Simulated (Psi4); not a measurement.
**C2H8Si (dimethylsilane) at SVWN5/def2-SVP**

Aim: the energy change on altering one bond length of C2H8Si (dimethylsilane) at SVWN5/def2-SVP, from 2 runs. 

The calculation is run with Psi4 1.11.

7 further runs of the same task are left out: 6 that didn't finish, 1 set aside as unsound or not needed.

**The experiment to reproduce.**

From NIST CCCBDB, for the gas: dipole moment 0.75 D.

The runs below are set against these values where they give the same quantity.

### Step 1. Starting point

The species is C2H8Si (11 atoms), meant as a singlet with charge 0. As SMILES, `C[SiH2]C`. Geometry: relaxed at PBE0-D4/def2-TZVP.

Bond lengths: C1–Si2 1.872 Å, Si2–C3 1.872 Å, C1–H4 1.092 Å, C1–H5 1.093 Å, C1–H6 1.093 Å, Si2–H7 1.491 Å, Si2–H8 1.491 Å, C3–H9 1.093 Å, C3–H10 1.092 Å, C3–H11 1.093 Å. Some angles: C1–Si2–C3 111.5°, C1–Si2–H7 109.5°, C1–Si2–H8 109.5°, C3–Si2–H7 109.5°, C3–Si2–H8 109.5°, Si2–C1–H4 111.0°, Si2–C1–H5 110.9°, Si2–C1–H6 110.9°, Si2–C3–H9 110.9°, Si2–C3–H10 111.0°.

### Step 2. The energy at SVWN5/def2-SVP

Input file calc.in:

```
memory 1600 mb

molecule {
  0 1
  C     -1.050200     0.967200    -0.661200
  Si    -0.309200    -0.653200    -0.087600
  C      1.346600    -0.392300     0.745700
  H     -2.015800     0.806900    -1.146100
  H     -0.391700     1.464600    -1.377800
  H     -1.204900     1.644900     0.182100
  H     -0.139900    -1.564200    -1.256100
  H     -1.245100    -1.319300     0.863300
  H      2.058200     0.075200     0.060400
  H      1.772600    -1.342000     1.077400
  H      1.244800     0.255200     1.620300
  symmetry c1
  no_reorient
  no_com
}

set basis def2-SVP
set reference rks
set puream true
set e_convergence 1e-09
set d_convergence 1e-08
set scf_type pk
set dft_radial_points 99
set dft_spherical_points 590

e, wfn = energy('scf', dft_functional={"name": "SVWN5", "x_functionals": {"LDA_X": {}}, "c_functionals": {"LDA_C_VWN": {}}}, return_wfn=True)
oeprop(wfn, 'DIPOLE', 'MAYER_INDICES', 'LOWDIN_CHARGES')
```

On the command line:

```sh
$ psi4 calc.in calc.out -n 1
```

calc.out:

```text
[...]
  Running in c1 symmetry.
[...]
  Nuclear repulsion =  114.158504220796615
[...]
  Multiplicity = 1
[...]
  Nalpha       = 17
  Nbeta        = 17
[...]
    Number of basis functions: 86
[...]
   @RKS iter   1:  -367.80504285394375    1.09033e-01   1.23625e-02 DIIS/ADIIS
[...]
   @RKS iter  11:  -368.41824168163743   -8.58336e-12   4.36722e-09 DIIS
[...]
    Orbital Energies [Eh]
    ---------------------
    Doubly Occupied:
       1A    -65.081820     2A     -9.768756     3A     -9.768701
       4A     -5.003423     5A     -3.447616     6A     -3.447354
       7A     -3.447028     8A     -0.632002     9A     -0.605844
      10A     -0.443174    11A     -0.372068    12A     -0.368568
      13A     -0.350754    14A     -0.350064    15A     -0.277552
      16A     -0.277177    17A     -0.275624
[...]
  @RKS Final Energy:  -368.41824168163743
   => Energetics <=
    Nuclear Repulsion Energy =            114.1585042207966154
    One-Electron Energy =                -735.0240088840171211
    Two-Electron Energy =                 285.1600804416685833
    DFT Exchange-Correlation Energy =     -32.7128174600855317
    Empirical Dispersion Energy =           0.0000000000000000
    VV10 Nonlocal Energy =                  0.0000000000000000
    Total Energy =                       -368.4182416816374257
[...]
 Multipole Moments:
 ------------------------------------------------------------------------------------
     Multipole            Electronic (a.u.)      Nuclear  (a.u.)        Total (a.u.)
 ------------------------------------------------------------------------------------
 L = 1.  Multiply by 2.5417464519 to convert [e a0] to [Debye]
 Dipole X            :          4.8188110           -4.6717809            0.1470300
 Dipole Y            :         11.0252441          -10.7224950            0.3027491
 Dipole Z            :          1.3567649           -1.3150604            0.0417045
 Magnitude           :                                                    0.3391373
[...]
```

Wall time 20 s (1 thread of AMD EPYC 7R43 (Zen 3), shared host); peak memory 0.66 GiB.

### Step 3. The distorted shape, same level

Input file job.py:

```python
import psi4

psi4.set_memory(1600000000)
psi4.set_num_threads(1)
psi4.core.set_output_file('run.log', False)

mol = psi4.geometry("""
0 1
C     -1.75070842     0.80316951    -2.52442277
Si    -0.35042136    -2.25894270    -1.44047586
C      2.77858715    -1.76591316     0.13423292
H     -3.57542797     0.50024641    -3.44075097
H     -0.50632377     1.74311928    -3.87860051
H     -2.27693101     3.10841050     0.34411913
H     -0.03049073    -3.98048320    -3.64862084
H     -2.11901604    -3.51768928     0.35646471
H      4.12331626    -0.88246620    -1.16079640
H      3.58361048    -3.56058606     0.76105507
H      2.58621303    -0.54231549     1.78698738
units au
symmetry c1
no_reorient
no_com
""")

options = {'basis': 'def2-SVP', 'reference': 'rks', 'puream': True, 'e_convergence': 1e-09, 'd_convergence': 1e-08, 'scf_type': 'pk', 'dft_radial_points': 99, 'dft_spherical_points': 590}
psi4.set_options(options)

E, wfn = psi4.energy('scf', dft_functional={"name": "SVWN5", "x_functionals": {"LDA_X": {}}, "c_functionals": {"LDA_C_VWN": {}}}, return_wfn=True)
print(f'scf energy: {E:.10f} Eh')
```

On the command line:

```sh
$ python job.py
```

run.log:

```text
[...]
  Running in c1 symmetry.
[...]
  Nuclear repulsion =  111.857844419790425
[...]
  Multiplicity = 1
[...]
  Nalpha       = 17
  Nbeta        = 17
[...]
    Number of basis functions: 86
[...]
   @RKS iter   1:  -367.51320493595290    2.16532e-01   1.30914e-02 DIIS/ADIIS
[...]
   @RKS iter  13:  -368.30018548182659   -2.61480e-12   2.87652e-09 DIIS
[...]
    Orbital Energies [Eh]
    ---------------------
    Doubly Occupied:
       1A    -65.088353     2A     -9.816774     3A     -9.770181
       4A     -5.009893     5A     -3.454031     6A     -3.453896
       7A     -3.453501     8A     -0.628656     9A     -0.597158
      10A     -0.445607    11A     -0.375399    12A     -0.365047
      13A     -0.355436    14A     -0.305661    15A     -0.283216
      16A     -0.280052    17A     -0.254892
[...]
  @RKS Final Energy:  -368.30018548182659
   => Energetics <=
    Nuclear Repulsion Energy =            111.8578444197904247
    One-Electron Energy =                -730.2611786809378600
    Two-Electron Energy =                 282.6479633304982144
    DFT Exchange-Correlation Energy =     -32.5448145511774314
    Empirical Dispersion Energy =           0.0000000000000000
    VV10 Nonlocal Energy =                  0.0000000000000000
    Total Energy =                       -368.3001854818265883
[...]
 Multipole Moments:
 ------------------------------------------------------------------------------------
     Multipole            Electronic (a.u.)      Nuclear  (a.u.)        Total (a.u.)
 ------------------------------------------------------------------------------------
 L = 1.  Multiply by 2.5417464519 to convert [e a0] to [Debye]
 Dipole X            :         -2.8304747            3.0463236            0.2158489
 Dipole Y            :         44.6017877          -44.5334237            0.0683639
 Dipole Z            :         43.2478764          -43.3879436           -0.1400672
 Magnitude           :                                                    0.2662390
[...]
```

Standard output:

```text
scf energy: -368.3001854818 Eh
```

Run time: 22 s. Hardware: 1 thread of AMD EPYC 7R43 (Zen 3), shared host; peak memory 0.65 GiB.

### Step 4. Outcome

Level: SVWN5/def2-SVP.

```
                                                         quantity          value
                                        first shape: total energy  -368.41824 Eh
                                       first shape: dipole moment         0.86 D
                                         first shape: HOMO energy       -7.50 eV
                                         first shape: LUMO energy        0.63 eV
                                       first shape: HOMO–LUMO gap        8.13 eV
                                    distorted shape: total energy  -368.30019 Eh
                                   distorted shape: dipole moment         0.68 D
                                     distorted shape: HOMO energy       -6.94 eV
                                     distorted shape: LUMO energy       -2.87 eV
                                   distorted shape: HOMO–LUMO gap        4.07 eV
energy change with the C1–H6 bond stretched from 1.093 to 1.967 Å       3.212 eV
```

In words: With the C1–H6 bond stretched from 1.093 to 1.967 Å the energy rises by 3.21 eV (310 kJ/mol). The first shape isn't relaxed at this level, so the change isn't measured from a minimum. A restricted reference can't describe the breaking bond well at this length. Experiment gives 0.75 D for the dipole moment (NIST CCCBDB), so the computed value is 0.11 D (15 %) too high.
